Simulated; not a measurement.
# SiC (quintet): one geometry, many settings

Aim: run SiC (quintet) at one geometry under a spread of methods and options, and see what each costs and gives.

Method: the settings change from run to run; program: unnamed code, Gaussian basis.

18 further runs of the same task are left out: 8 that didn't finish, 10 set aside as unsound or not needed.

### 1 The system

The geometry is a PBE0/def2-TZVP stationary point (not a proven minimum) of the parent state, kept for this charge and spin.

2 atoms, charge 0, spin multiplicity 5.

Atoms are counted from 1 here; the program's logs count them from 0.

Bond lengths: Si1–C2 1.710 Å.

As a file:

```csv
atom,x (Å),y (Å),z (Å)
Si1,0.0000,0.0000,0.0000
C2,0.0000,0.0000,1.7100
```

### 2 HF/STO-3G

File in.yaml:

```yaml
crystal:
  periodic: [false, false, false]
  atoms:
    - {symbol: Si, position_ang: [0.000000, 0.000000, 0.000000]}
    - {symbol: C, position_ang: [0.000000, 0.000000, 1.709998]}
basis:
  gaussian: {orbitals: STO-3G}
magnetization: {spin_polarized: true, initial_magnetization: 4}
hamiltonian: {xc: hf}
accuracy: high
output: {forces: true, orbitals: {seedname: orbitals}}
```

The run is started by

```
$ dft run in.yaml --threads 1 --pin off --events-out ev --progress --plain --max-ram 2393MiB
```

Log:

```text
Functional definition: HF
  name "HF"
  cite "Fock, Z. Phys. 61, 126 (1930) doi:10.1007/BF01340294"
  parent pbe
  exchange = exact_x
  correlation = 0
224 factors; integrals over basis functions are off by at most 1.8e-8 eV
mean field evaluation 1: about -8781.0474 eV, gradient 4.8e0 eV
mean field evaluation 2: about -8781.0730 eV, gradient 4.8e0 eV
mean field evaluation 4: about -8781.6922 eV, gradient 2.2e0 eV
mean field evaluation 8: about -8782.0169 eV, gradient 8.3e-5 eV
mean field evaluation 16: about -8781.2214 eV, gradient 3.3e0 eV
mean field evaluation 32: about -8782.0116 eV, gradient 3.4e-1 eV
mean field -8782.01667216 eV, -322.7331600373 hartree, gradient 6.0e-9 eV, S^2 6.001473; 0 other end points of the search recorded, 0 dependent functions left out
the calculation of the forces begins
reference -8782.01667216 eV, -322.7331600373 hartree; 12, 8 occupied and 2, 6 virtual orbitals, 224 factors
Total energy: -8782.01667216 eV, -322.7331600373 hartree
Atom 0 at     0.000000     0.000000     0.000000 Å, force    -0.000000    -0.000000    -6.619078 eV/Å
Atom 1 at     0.000000     0.000000     1.709998 Å, force     0.000000     0.000000     6.619078 eV/Å
Dipole moment:    -0.000000     0.000000    -0.016961 e Å
```

It took 0.12 s on 1 thread of Arm Neoverse V2, shared host.

From the report: ⟨S²⟩ of the determinant 6.001 (pure quintet: 6.00).

### 3 MRCISD+Q(6,6)/STO-3G

File in.yaml:

```yaml
crystal:
  periodic: [false, false, false]
  atoms:
    - {symbol: Si, position_ang: [0.000000, 0.000000, 0.000000]}
    - {symbol: C, position_ang: [0.000000, 0.000000, 1.709998]}
basis:
  gaussian: {orbitals: STO-3G, fitting: {mean_field: def2-universal-jkfit}, point_charges: [{charge: -0.50, position_ang: [4.346, 0.183, 0.990]}]}
magnetization: {spin_polarized: false, initial_magnetization: 4}
correlation: {method: fic_mrcisd_q, electrons: valence, active_space: {window: {electrons: 6, orbitals: 6}}}
```

Same command.

Log, cut to the lines that bear on the results:

```text
Functional definition: HF
  name "HF"
  cite "Fock, Z. Phys. 61, 126 (1930) doi:10.1007/BF01340294"
  parent pbe
[...]
203 factors; integrals over basis functions are off by at most 7.5e-3 eV
[...]
mean field -8782.07402071 eV, -322.7352675574 hartree, gradient 5.0e-6 eV, S^2 6.000000; 4 other end points of the search recorded, 0 dependent functions left out
reference -8782.07402071 eV, -322.7352675574 hartree; 12, 8 occupied and 2, 6 virtual orbitals, 203 factors
state -8782.52723728 eV, -322.7519229593 hartree
contracted CI cycle   1: correlation 0.00000000 eV, 0.0000000000 hartree, residual 4.77e0 eV
contracted CI cycle   2: correlation -0.67701038 eV, -0.0248796728 hartree, residual 9.70e-1 eV
contracted CI cycle   3: correlation -0.70544846 eV, -0.0259247528 hartree, residual 2.02e-1 eV
contracted CI cycle   4: correlation -0.70694340 eV, -0.0259796906 hartree, residual 4.36e-2 eV
contracted CI cycle   5: correlation -0.70701457 eV, -0.0259823063 hartree, residual 1.06e-2 eV
contracted CI cycle   6: correlation -0.70701845 eV, -0.0259824489 hartree, residual 2.31e-3 eV
contracted CI cycle   7: correlation -0.70701862 eV, -0.0259824549 hartree, residual 4.83e-4 eV
state -8782.52723728 eV, -322.7519229593 hartree; corrected -8783.25200753 eV, -322.7785577749 hartree
Total energy: -8783.25200753 eV, -322.7785577749 hartree
```

Wall time 0.27 s (1 thread of Arm Neoverse V2, shared host).

From the report: 36 determinants; active occupations 1.94, 1.02, 1.00, 1.00, 0.98, 0.06.

### 4 CCSD on UHF/def2-mTZVP

File in.yaml:

```yaml
crystal:
  periodic: [false, false, false]
  atoms:
    - {symbol: Si, position_ang: [0.000000, 0.000000, 0.000000]}
    - {symbol: C, position_ang: [0.000000, 0.000000, 1.709998]}
basis:
  gaussian: {orbitals: def2-mTZVP}
magnetization: {spin_polarized: true, initial_magnetization: 4}
correlation: {method: ccsd, electrons: outside_noble_gas}
accuracy: high
```

Same command.

Log, cut to the lines that bear on the results:

```text
Functional definition: HF
  name "HF"
  cite "Fock, Z. Phys. 61, 126 (1930) doi:10.1007/BF01340294"
  parent pbe
[...]
670 factors; integrals over basis functions are off by at most 3.7e-9 eV
[...]
mean field -8886.66485186 eV, -326.5789097081 hartree, gradient 2.2e-8 eV, S^2 6.015348; 7 other end points of the search recorded, 0 dependent functions left out
determinant -8886.66485186 eV, -326.5789097081 hartree, with singles and doubles -8890.58597441 eV, -326.7230083038 hartree
determinant -8884.21053177 eV, -326.4887151083 hartree, with singles and doubles -8888.32489933 eV, -326.6399153272 hartree
determinant -8884.00237325 eV, -326.4810654239 hartree, with singles and doubles -8888.35581907 eV, -326.6410516070 hartree
determinant -8883.42092235 eV, -326.4596974975 hartree, with singles and doubles -8887.37759142 eV, -326.6051024038 hartree
6 core orbitals not correlated: weight in the atoms' cores, before any rotation towards them, 1.000 or more for the frozen orbitals, at most 0.000 for the correlated occupied ones
reference -8886.66485186 eV, -326.5789097081 hartree; 6, 2 occupied and 29, 33 virtual orbitals, 670 factors
second order -3.04513545 eV of doubles, -0.00000000 eV of singles
cycle   1  -3.92019595 eV  change    9.3e-4 eV  update   1.9e-3
[...]
cycle  20  -3.92221232 eV  change   2.9e-10 eV  update  9.2e-10
Total energy: -8890.58706419 eV, -326.7230483525 hartree
```

Run time: 1.8 s. Hardware: 1 thread of Arm Neoverse V2, shared host.

From the report: ⟨S²⟩ of the determinant 6.015 (pure quintet: 6.00); correlation -3.9222 eV; T1 0.049; largest double amplitude 0.09.

### 5 MP2 on ROHF/6-31G*

File in.yaml:

```yaml
crystal:
  periodic: [false, false, false]
  atoms:
    - {symbol: Si, position_ang: [0.000000, 0.000000, 0.000000]}
    - {symbol: C, position_ang: [0.000000, 0.000000, 1.709998]}
basis:
  gaussian: {orbitals: "6-31G*"}
magnetization: {spin_polarized: false, initial_magnetization: 4}
correlation: {method: mp2, electrons: valence}
accuracy: high
scf: {lower_state_search: off}
output: {forces: true}
```

The command is unchanged.

Log, cut to the lines that bear on the results:

```text
Functional definition: HF
  name "HF"
  cite "Fock, Z. Phys. 61, 126 (1930) doi:10.1007/BF01340294"
  parent pbe
[...]
597 factors; integrals over basis functions are off by at most 2.9e-9 eV
[...]
mean field -8885.78273163 eV, -326.5464923876 hartree, gradient 2.7e-8 eV, S^2 6.000000; 0 other end points of the search recorded, 0 dependent functions left out
6 core orbitals not correlated: weight in the atoms' cores, before any rotation towards them, 1.000 or more for the frozen orbitals, at most 0.000 for the correlated occupied ones
reference -8885.78273163 eV, -326.5464923876 hartree; 6, 2 occupied and 22, 26 virtual orbitals, 597 factors
second order -3.02697754 eV of doubles, -0.06728754 eV of singles
[...]
Total energy: -8888.87699671 eV, -326.6602045320 hartree
Atom 0 at     0.000000     0.000000     0.000000 Å, force    -0.000000     0.000000    -5.869783 eV/Å
Atom 1 at     0.000000     0.000000     1.709998 Å, force     0.000000    -0.000000     5.869783 eV/Å
Dipole moment:    -0.000000     0.000000     0.078968 e Å
Checks for a lower state left out: starts, cluster_reference, orbital_swaps, neighbouring_geometries, increment
```

Wall time 0.48 s (1 thread of Arm Neoverse V2, shared host).

### 6 CCSDT(Q) on ROHF/6-31G

File in.yaml:

```yaml
crystal:
  periodic: [false, false, false]
  atoms:
    - {symbol: Si, position_ang: [0.000000, 0.000000, 0.000000]}
    - {symbol: C, position_ang: [0.000000, 0.000000, 1.709998]}
basis:
  gaussian: {orbitals: 6-31G, fitting: {mean_field: def2-universal-jkfit}}
magnetization: {spin_polarized: false, initial_magnetization: 4}
correlation: {method: ccsdt_q, electrons: valence}
accuracy: high
scf: {lower_state_search: off}
```

Launched as before.

Log, cut to the lines that bear on the results:

```text
Functional definition: HF
  name "HF"
  cite "Fock, Z. Phys. 61, 126 (1930) doi:10.1007/BF01340294"
  parent pbe
[...]
203 factors; integrals over basis functions are off by at most 1.6e-3 eV
[...]
mean field -8884.93927619 eV, -326.5154959720 hartree, gradient 1.1e-8 eV, S^2 6.000000; 0 other end points of the search recorded, 0 dependent functions left out
6 core orbitals not correlated: weight in the atoms' cores, before any rotation towards them, 1.000 or more for the frozen orbitals, at most 0.000 for the correlated occupied ones
reference -8884.93927619 eV, -326.5154959720 hartree; 6, 2 occupied and 10, 14 virtual orbitals, 203 factors
second order -1.44311988 eV of doubles, -0.03217333 eV of singles
cycle   1  -1.82569899 eV  change   -3.5e-1 eV  update   6.8e-2
[...]
cycle  27  -2.18532873 eV  change   3.5e-10 eV  update  1.9e-10
perturbative correction -0.00358763 eV, -0.0001318431 hartree
Total energy: -8887.12819255 eV, -326.5959371645 hartree
Checks for a lower state left out: stability, starts, cluster_reference, orbital_swaps, neighbouring_geometries, increment
```

Wall time 1.8 s (1 thread of Arm Neoverse V2, shared host).

From the report: correlation -2.1889 eV; T1 0.046; largest double amplitude 0.14.

### 7 CCSD(T)/pcseg-2

File in.yaml:

```yaml
crystal:
  periodic: [false, false, false]
  atoms:
    - {symbol: Si, position_ang: [0.000000, 0.000000, 0.000000]}
    - {symbol: C, position_ang: [0.000000, 0.000000, 1.709998]}
basis:
  gaussian: {orbitals: pcseg-2}
magnetization: {spin_polarized: true, initial_magnetization: 4}
hamiltonian: {xc: {name: B3LYP}}
correlation: {method: ccsd_t, electrons: outside_noble_gas}
accuracy: high
scf: {lower_state_search: light}
```

Same command.

Log, cut to the lines that bear on the results:

```text
Functional definition: B3LYP
  name "B3LYP"
  cite "Stephens, Devlin, Chabalowski & Frisch, J. Phys. Chem. 98, 11623 (1994) doi:10.1021/j100096a001"
  cite "Becke, Phys. Rev. A 38, 3098 (1988) doi:10.1103/PhysRevA.38.3098"
  cite "Lee, Yang & Parr, Phys. Rev. B 37, 785 (1988) doi:10.1103/PhysRevB.37.785"
  cite "Vosko, Wilk & Nusair, Can. J. Phys. 58, 1200 (1980) doi:10.1139/p80-159"
[...]
921 factors; integrals over basis functions are off by at most 3.9e-9 eV
[...]
mean field -8906.99487156 eV, -327.3260241519 hartree, gradient 1.6e-8 eV, S^2 6.004726; 3 other end points of the search recorded, 0 dependent functions left out
6 core orbitals not correlated: weight in the atoms' cores, before any rotation towards them, 1.000 or more for the frozen orbitals, at most 0.000 for the correlated occupied ones
reference -8886.13250110 eV, -326.5593461784 hartree; 6, 2 occupied and 52, 56 virtual orbitals, 921 factors
second order -4.29934031 eV of doubles, -0.19730052 eV of singles
cycle   1  -4.84354879 eV  change   -3.5e-1 eV  update   6.4e-2
[...]
cycle  24  -5.06336041 eV  change  -1.4e-10 eV  update  5.3e-10
perturbative correction -0.22523997 eV, -0.0082774161 hartree
Total energy: -8891.42110147 eV, -326.7536986575 hartree
```

It took 7 s on 1 thread of Arm Neoverse V2, shared host; peak memory 0.29 GiB.

From the report: ⟨S²⟩ of the determinant 6.005 (pure quintet: 6.00); correlation -5.2886 eV; T1 0.021; largest double amplitude 0.09. The orbitals are Kohn-Sham ones, so correlation energy and T1 don't compare with those on Hartree-Fock orbitals.

### 8 The runs in one table

```csv
level,correlated,functions,energy (eV),time
HF/STO-3G,,14,-8782.0167,0.12 s
"MRCISD+Q(6,6)/STO-3G (beside a point charge)",valence,14,-8783.2520,0.27 s
CCSD on UHF/def2-mTZVP,outside noble gas,41,-8890.5871,1.8 s
MP2 on ROHF/6-31G*,valence,34,-8888.8770,0.48 s
CCSDT(Q) on ROHF/6-31G,valence,22,-8887.1282,1.8 s
CCSD(T)/pcseg-2 (on B3LYP orbitals),outside noble gas,64,-8891.4211,7 s
```

### 9 Outcome

```
quantity                                     value
    runs                                         6
quickest                         HF/STO-3G, 0.12 s
 slowest  CCSD(T)/pcseg-2 (on B3LYP orbitals), 7 s
```

What this shows: Total energies in different bases, with other cores or another treatment of relativity can't be set against each other. CCSD(T)/pcseg-2 (on B3LYP orbitals) took 59 times as long as HF/STO-3G; the jobs differ in more than the method.
